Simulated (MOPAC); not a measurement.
Input for MOPAC: AM1 on C2H6 (SMILES CC).

```
AM1 1SCF PRECISE CHARGE=0 THREADS=1
C2H6

C      0.74123171 1     0.34103940 1     4.30954020 1
C     -0.60887348 1    -0.35674340 1     4.44465911 1
H      1.06351248 1     0.38570690 1     3.26780942 1
H      1.51610441 1    -0.17584861 1     4.87940635 1
H      0.69153905 1     1.36849079 1     4.67465788 1
H     -1.37381332 1     0.15316069 1     3.85673849 1
H     -0.94414718 1    -0.37544933 1     5.48350042 1
H     -0.55886005 1    -1.39206812 1     4.09986952 1
```

Program output:

```
*******************************************************************************
 **                                                                           **
 **                              MOPAC v23.2.5                                **
 **                                                                           **
 *******************************************************************************
 ** MOPAC's Digital Object Identifier: https://doi.org/10.5281/zenodo.6511958 **
 **                                                                           **
 ** Please cite the open-source release paper for use of this MOPAC version:  **
 ** J. E. Moussa and J. J. P. Stewart (2026)                                  **
 ** MOPAC: An open-source semiempirical molecular orbital program             **
 ** J. Open Source Softw., 11(119), 8025, https://doi.org/10.21105/joss.08025 **
 *******************************************************************************

                              AM1 CALCULATION RESULTS

 *******************************************************************************
 *  AM1        - The AM1 Hamiltonian to be used
 *
 *
 *
 *                 CHARGE ON SYSTEM = 0
 *
 *
 *
 *  PRECISE    - TIGHTER CRITERIA TO BE USED
 *  1SCF       - DO 1 SCF AND THEN STOP
 *  THREADS=1  - MULTI-THREADING NOT USED
 *  T=         - A TIME OF 172800.0 SECONDS REQUESTED
 *  DUMP=N     - RESTART FILE WRITTEN EVERY 7200.0 SECONDS REQUESTED
 *******************************************************************************
AM1 1SCF PRECISE CHARGE=0 THREADS=1
 C2H6

   ATOM   CHEMICAL          X               Y               Z
  NUMBER   SYMBOL      (ANGSTROMS)     (ANGSTROMS)     (ANGSTROMS)

     1       C          0.74123171  *   0.34103940  *   4.30954020  *
     2       C         -0.60887348  *  -0.35674340  *   4.44465911  *
     3       H          1.06351248  *   0.38570690  *   3.26780942  *
     4       H          1.51610441  *  -0.17584861  *   4.87940635  *
     5       H          0.69153905  *   1.36849079  *   4.67465788  *
     6       H         -1.37381332  *   0.15316069  *   3.85673849  *
     7       H         -0.94414718  *  -0.37544933  *   5.48350042  *
     8       H         -0.55886005  *  -1.39206812  *   4.09986952  *



          CARTESIAN COORDINATES

    NO.       ATOM           X           Y           Z

     1         C          0.7412      0.3410      4.3095
     2         C         -0.6089     -0.3567      4.4447
     3         H          1.0635      0.3857      3.2678
     4         H          1.5161     -0.1758      4.8794
     5         H          0.6915      1.3685      4.6747
     6         H         -1.3738      0.1532      3.8567
     7         H         -0.9441     -0.3754      5.4835
     8         H         -0.5589     -1.3921      4.0999

  H: (AM1): M.J.S. DEWAR ET AL, J. AM. CHEM. SOC. 107 3902-3909 (1985)
  C: (AM1): M.J.S. DEWAR ET AL, J. AM. CHEM. SOC. 107 3902-3909 (1985)

           Empirical Formula: C2 H6  =     8 atoms



      MOLECULAR POINT GROUP   :   D3d


      RHF CALCULATION, NO. OF DOUBLY OCCUPIED LEVELS = 7


 -------------------------------------------------------------------------------
 AM1 1SCF PRECISE CHARGE=0 THREADS=1
 C2H6



     1SCF WAS SPECIFIED, SO BFGS WAS NOT USED
     SCF FIELD WAS ACHIEVED


                              AM1 CALCULATION
                                                       MOPAC v23.2.5 Linux




          FINAL HEAT OF FORMATION =        -15.42665 KCAL/MOL =     -64.54509 KJ/MOL


          COSMO AREA              =         75.90 SQUARE ANGSTROMS
          COSMO VOLUME            =         57.29 CUBIC ANGSTROMS

          IONIZATION POTENTIAL    =         11.917733 EV
          HOMO LUMO ENERGIES (EV) =        -11.918  4.234
          NO. OF FILLED LEVELS    =          7
          MOLECULAR WEIGHT        =         30.0694         POINT GROUP:  D3d

          MOLECULAR DIMENSIONS (Angstroms)

            Atom       Atom       Distance
            H     7    H     3     3.08534
            H     4    H     6     2.89339
            H     8    H     5     2.79222


          SCF CALCULATIONS        =          1





   ATOM   CHEMICAL          X               Y               Z
  NUMBER   SYMBOL      (ANGSTROMS)     (ANGSTROMS)     (ANGSTROMS)

     1       C          0.74123171  *   0.34103940  *   4.30954020  *
     2       C         -0.60887348  *  -0.35674340  *   4.44465911  *
     3       H          1.06351248  *   0.38570690  *   3.26780942  *
     4       H          1.51610441  *  -0.17584861  *   4.87940635  *
     5       H          0.69153905  *   1.36849079  *   4.67465788  *
     6       H         -1.37381332  *   0.15316069  *   3.85673849  *
     7       H         -0.94414718  *  -0.37544933  *   5.48350042  *
     8       H         -0.55886005  *  -1.39206812  *   4.09986952  *

                             CARTESIAN COORDINATES

   1    C        0.741231710     0.341039400     4.309540200
   2    C       -0.608873480    -0.356743400     4.444659110
   3    H        1.063512480     0.385706900     3.267809420
   4    H        1.516104410    -0.175848610     4.879406350
   5    H        0.691539050     1.368490790     4.674657880
   6    H       -1.373813320     0.153160690     3.856738490
   7    H       -0.944147180    -0.375449330     5.483500420
   8    H       -0.558860050    -1.392068120     4.099869520


           Empirical Formula: C2 H6  =     8 atoms



      MOLECULAR POINT GROUP   :   D3d


                  EIGENVALUES
 -33.30443 -24.11746 -14.91751 -14.88264 -13.17928 -11.94495 -11.91773   4.23374
   4.25166   4.59170   5.07662   5.10295   5.11957   5.44890


              NET ATOMIC CHARGES AND DIPOLE CONTRIBUTIONS

  ATOM NO.   TYPE          CHARGE      No. of ELECS.   s-Pop       p-Pop
    1          C          -0.207991        4.2080     1.21442     2.99357
    2          C          -0.207811        4.2078     1.21450     2.99332
    3          H           0.069260        0.9307     0.93074
    4          H           0.069895        0.9301     0.93011
    5          H           0.068609        0.9314     0.93139
    6          H           0.069420        0.9306     0.93058
    7          H           0.069308        0.9307     0.93069
    8          H           0.069310        0.9307     0.93069
 DIPOLE           X         Y         Z       TOTAL
 POINT-CHG.    -0.001    -0.002     0.000     0.002
 HYBRID        -0.001     0.004    -0.000     0.004
 SUM           -0.001     0.002    -0.000     0.003


          ATOMIC ORBITAL ELECTRON POPULATIONS

     Atom    s        px        py        pz
    1  C   1.21442   0.97022   1.00535   1.01799
    2  C   1.21450   0.97008   1.00526   1.01798
    3  H   0.93074
    4  H   0.93011
    5  H   0.93139
    6  H   0.93058
    7  H   0.93069
    8  H   0.93069

 **********************
 *                    *
 * JOB ENDED NORMALLY *
 *                    *
 **********************




 == MOPAC DONE ==
```

The run finished.

Cost: about 0.03 core-seconds (a rough figure).
